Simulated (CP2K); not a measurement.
**AM1 run of CClF3 (SMILES FC(F)(F)Cl)**

What is the vertical ionisation energy of CClF3 at AM1? 

The calculation is run with CP2K 2026.2.

4 further runs of the same task are left out: 4 that didn't finish.

**Measured values to compare with.**

NIST CCCBDB quotes, for the gas: dipole moment 0.5 D.

The results are compared with them further down.

## 1. Starting point

CClF3: 5 atoms, total charge 0, spin state singlet. As SMILES, `FC(F)(F)Cl`. Geometry: relaxed at PBE0-D4/def2-TZVP.

Bond lengths: F1–C2 1.322 Å, C2–F3 1.322 Å, C2–F4 1.322 Å, C2–Cl5 1.756 Å. Angles: F1–C2–F3 108.7°, F1–C2–F4 108.7°, F1–C2–Cl5 110.2°, F3–C2–F4 108.7°, F3–C2–Cl5 110.2°, F4–C2–Cl5 110.2°.

## 2. The energy at AM1

molecule.xyz

```xyz
5

F      0.213700     0.019100     1.326100
C     -0.002200    -0.082500     0.026100
F     -1.249600    -0.474600    -0.167100
F      0.811700    -0.999000    -0.468500
Cl     0.276300     1.463300    -0.758000
```

gas.inp

```
&GLOBAL
  PROJECT gas
  RUN_TYPE ENERGY
  PRINT_LEVEL MEDIUM
&END GLOBAL

&FORCE_EVAL
  METHOD QUICKSTEP
  &DFT
    CHARGE 0
    MULTIPLICITY 1
    &QS
      METHOD AM1
      EPS_DEFAULT 1.0E-10
      &SE
        &COULOMB
          CUTOFF [angstrom] 50
          RC_RANGE [angstrom] 0
        &END COULOMB
        &EXCHANGE
          CUTOFF [angstrom] 50
          RC_RANGE [angstrom] 0
        &END EXCHANGE
      &END SE
    &END QS
    &POISSON
      PERIODIC NONE
      POISSON_SOLVER ANALYTIC
    &END POISSON
    &SCF
      SCF_GUESS ATOMIC
      EPS_SCF 1.0E-06
      MAX_SCF 150
      ADDED_MOS 2
      &DIAGONALIZATION
        ALGORITHM STANDARD
      &END DIAGONALIZATION
      &MIXING
        METHOD DIRECT_P_MIXING
        ALPHA 0.4
      &END MIXING
    &END SCF
    &PRINT
      &MOMENTS
        PERIODIC F
        REFERENCE COM
        MAX_MOMENT 1
      &END MOMENTS
      &MO ON
        ENERGIES T
        OCCUPATION_NUMBERS T
        NDIGITS 6
        &EACH
          QS_SCF 0
        &END EACH
        ADD_LAST NUMERIC
      &END MO
      &HIRSHFELD OFF
      &END HIRSHFELD
    &END PRINT
  &END DFT
  &SUBSYS
    &CELL
      ABC [angstrom] 12.1 12.5 12.1
      PERIODIC NONE
    &END CELL
    &TOPOLOGY
      COORD_FILE_NAME molecule.xyz
      COORD_FILE_FORMAT XYZ
      &CENTER_COORDINATES
      &END CENTER_COORDINATES
    &END TOPOLOGY
  &END SUBSYS
&END FORCE_EVAL
```

Run with:

```
$ OMP_NUM_THREADS=1 cp2k.psmp -i gas.inp > gas.out 2>&1
```

The program printed:

```text
CP2K| version string:                                       CP2K version 2026.2
[...]
 GLOBAL| Method name                                                        CP2K
[...]
 GLOBAL| Run type                                                         ENERGY
[...]
                             - Atoms:                                          5
[...]
                             - Spherical basis functions:                     20
[...]
 Number of electrons:                                                         32
[...]
     1 P_Mix/Diag. 0.40E+00    0.0     0.54371442       -67.3769140264 -6.74E+01
[...]
    14 DIIS/Diag.  0.30E-06    0.0     0.00000079       -71.9435095195 -3.78E-08
  *** SCF run converged in    14 steps ***
  Core-core repulsion energy [eV]:                           2661.49590332145362
  Core Hamiltonian energy [eV]:                             -3264.04881630319642
  Two-electron integral energy [eV]:                        -2710.25908108398880
  Electronic energy [eV]:                                   -4619.17835684519105
  Total energy [eV]:                                        -1957.68245352373765
  Atomic reference energy [eV]:                              1951.01103406118045
  Heat of formation [kcal/mol]:                              -153.84659981220150
[...]
 SE_DIPOLE| Moment [Debye]         -0.02760070      -0.15193619       0.07694410
 SE_DIPOLE| Derivative [a.u.]       0.00000000       0.00000000       0.00000000
 ENERGY| Total FORCE_EVAL ( QS ) energy [hartree]            -71.943509519529812
[...]
```

Wall time 0.2 s (1 thread of Arm Neoverse V2, shared host).

## 3. The doublet cation

molecule.xyz is that of step 2.

mol.inp

```
&global
 project_name mol
 run_type ENERGY
 print_level MEDIUM
&end global
&force_eval
 method Quickstep
 &dft
  charge 1
  multiplicity 2
  uks T
  &qs
   method AM1
   eps_default 1.0E-10
   &se
    &coulomb
     cutoff [angstrom] 50
     rc_range [angstrom] 0
    &end coulomb
    &exchange
     cutoff [angstrom] 50
     rc_range [angstrom] 0
    &end exchange
   &end se
  &end qs
  &poisson
   periodic NONE
   poisson_solver ANALYTIC
  &end poisson
  &scf
   scf_guess ATOMIC
   eps_scf 1.0E-06
   max_scf 150
   added_mos 2
   &diagonalization
    algorithm STANDARD
   &end diagonalization
   &mixing
    method DIRECT_P_MIXING
    alpha 0.4
   &end mixing
  &end scf
  &print
   &moments
    periodic F
    reference COM
    max_moment 1
   &end moments
   &mo ON
    energies T
    occupation_numbers T
    ndigits 6
    &each
     qs_scf 0
    &end each
    add_last NUMERIC
   &end mo
   &hirshfeld OFF
   &end hirshfeld
  &end print
 &end dft
 &subsys
  &cell
   abc [angstrom] 12.1 12.5 12.1
   periodic NONE
  &end cell
  &topology
   coord_file_name molecule.xyz
   coord_file_format XYZ
   &center_coordinates
   &end center_coordinates
  &end topology
 &end subsys
&end force_eval
```

Run with:

```
$ OMP_NUM_THREADS=1 cp2k.psmp mol.inp > mol.out
```

The program printed:

```text
CP2K| version string:                                       CP2K version 2026.2
[...]
 GLOBAL| Method name                                                        CP2K
[...]
 GLOBAL| Run type                                                         ENERGY
[...]
                             - Atoms:                                          5
[...]
                             - Spherical basis functions:                     20
[...]
 Number of electrons:                                                         16
[...]
     1 P_Mix/Diag. 0.40E+00    0.0     0.49258897       -66.5540822474 -6.66E+01
[...]
    19 DIIS/Diag.  0.71E-06    0.0     0.00000093       -71.4755766102 -7.52E-12
  *** SCF run converged in    19 steps ***
  Core-core repulsion energy [eV]:                           2661.49590332145362
  Core Hamiltonian energy [eV]:                             -3178.50807289633349
  Two-electron integral energy [eV]:                        -2855.87436387037951
  Electronic energy [eV]:                                   -4606.44525483152302
  Total energy [eV]:                                        -1944.94935151006962
  Atomic reference energy [eV]:                              1951.01103406118045
  Heat of formation [kcal/mol]:                               139.78573148687437
[...]
 SE_DIPOLE| Moment [Debye]         -0.62951294      -3.70388021       1.86392449
 SE_DIPOLE| Derivative [a.u.]       0.00000000       0.00000000       0.00000000
 ENERGY| Total FORCE_EVAL ( QS ) energy [hartree]            -71.475576610244858
[...]
```

It took 0.22 s on 1 thread of Arm Neoverse V2, shared host.

## 4. Outcome

Level: AM1.

| quantity | value |
| --- | --- |
| singlet CClF3: total energy | -71.94351 Eh |
| singlet CClF3: dipole moment | 0.17 D |
| singlet CClF3: HOMO energy | -13.17 eV |
| singlet CClF3: LUMO energy | -0.65 eV |
| singlet CClF3: HOMO–LUMO gap | 12.52 eV |
| singlet CClF3: heat of formation | -153.8 kcal/mol |
| doublet cation: total energy | -71.47558 Eh |
| doublet cation: HOMO energy (highest over α and β) | -20.80 eV |
| doublet cation: LUMO energy (lowest over α and β) | -12.24 eV |
| doublet cation: heat of formation | 139.8 kcal/mol |
| vertical ionisation energy (to the doublet cation) | 12.733 eV |

In words: The vertical ionisation energy comes to 12.73 eV (1229 kJ/mol). Experiment gives 0.50 D for the dipole moment (NIST CCCBDB), so the computed value is 0.33 D (65 %) too low.
